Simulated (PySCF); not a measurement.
# CH4O (methanol) at BHLYP/def2-TZVP

What is the energy change on altering one bond length of CH4O (methanol) at BHLYP/def2-TZVP? 

Program for the calculation: PySCF 2.14.0.

1 further run of the same task is left out (set aside as unsound or not needed).

**The experiment to reproduce.**

NIST CCCBDB quotes, for the gas: dipole moment 1.7 D.

How close the calculation comes is told below.

## (1) Starting point

The species is CH4O (6 atoms), meant as a singlet with charge 0. As SMILES, `CO`. The shape is that of a PBE0-D4/def2-TZVP optimisation.

Bond lengths: C1–O2 1.409 Å, C1–H3 1.090 Å, C1–H4 1.097 Å, C1–H5 1.097 Å, O2–H6 0.959 Å. Angles: C1–O2–H6 108.5°, O2–C1–H3 107.0°, O2–C1–H4 112.4°, O2–C1–H5 112.4°, H3–C1–H4 108.1°, H3–C1–H5 108.1°, H4–C1–H5 108.6°.

## (2) A single-point energy at BHLYP/def2-TZVP

Contents of run.py:

```python
from pyscf import gto, dft

molecule = gto.M(
    atom='''
C     -0.088400    -0.207400    -0.275700
O     -0.165000     0.316500     1.030100
H     -0.864700    -0.968400    -0.360900
H      0.878800    -0.683600    -0.479200
H     -0.272700     0.554400    -1.043400
H      0.512100     0.988500     1.129100
''',
    max_memory=1860,
    verbose=3,
    basis='def2-tzvp',
    charge=0,
    spin=0,
)

mf = dft.RKS(molecule, xc='bhandhlyp')
mf.conv_tol = 1e-10
mf.grids.level = 5
mf.kernel()
if not mf.converged:
    mf = mf.newton().run(mf.mo_coeff, mf.mo_occ)

e_tot = mf.e_tot
print(f'total energy: {e_tot:.8f} hartree')
```

Run with:

```sh
OMP_NUM_THREADS=1 python run.py
```

The log of the run:

```text
converged SCF energy = -115.704399099928
total energy: -115.70439910 hartree
```

Wall time 14 s (1 thread of Intel Xeon at 2.70GHz, shared host); peak memory 0.41 GiB.

## (3) The distorted shape

Contents of run.py:

```python
from pyscf import gto, dft

mol = gto.M(
    atom='''
C   -0.291520  -0.408990  -0.305399
O   -0.368120   0.114910   1.000401
H   -1.067820  -1.169990  -0.390599
H    0.675680  -0.885190  -0.508899
H   -0.475820   0.352810  -1.073099
H    0.512100   0.988500   1.129100
''',
    max_memory=1860,
    basis='def2-tzvp',
    verbose=4,
    charge=0,
)

myscf = dft.RKS(mol, xc='bhandhlyp')
myscf.grids.level = 5
myscf.conv_tol = 1e-10
myscf.kernel()
if not myscf.converged:
    myscf = myscf.newton().run(myscf.mo_coeff, myscf.mo_occ)

etot = myscf.e_tot
print('Final energy', etot)
```

Run with:

```sh
OMP_NUM_THREADS=1 python run.py
```

The log of the run:

```text
PySCF version 2.14.0

[... 74 lines left out ...]
converged SCF energy = -115.655904745622
Final energy -115.65590474562245
```

Wall time 17 s (1 thread of Intel Xeon at 2.70GHz, shared host); peak memory 0.41 GiB.

## (4) Outcome

At BHLYP/def2-TZVP:

| quantity | value |
| --- | --- |
| first shape: total energy | -115.70440 Eh |
| first shape: dipole moment | 1.75 D |
| first shape: HOMO energy | -9.58 eV |
| first shape: LUMO energy | 1.70 eV |
| first shape: HOMO–LUMO gap | 11.28 eV |
| distorted shape: total energy | -115.65590 Eh |
| distorted shape: dipole moment | 1.84 D |
| distorted shape: HOMO energy | -9.41 eV |
| distorted shape: LUMO energy | 0.42 eV |
| distorted shape: HOMO–LUMO gap | 9.83 eV |
| energy change with the O2–H6 bond stretched from 0.959 to 1.247 Å | 1.320 eV |

With the O2–H6 bond stretched from 0.959 to 1.247 Å the energy rises by 1.32 eV (127 kJ/mol). The first shape isn't relaxed at this level, so the change isn't measured from a minimum. The measured dipole moment is 1.70 D (NIST CCCBDB); the computed value is 0.05 D (3.0 %) too high.
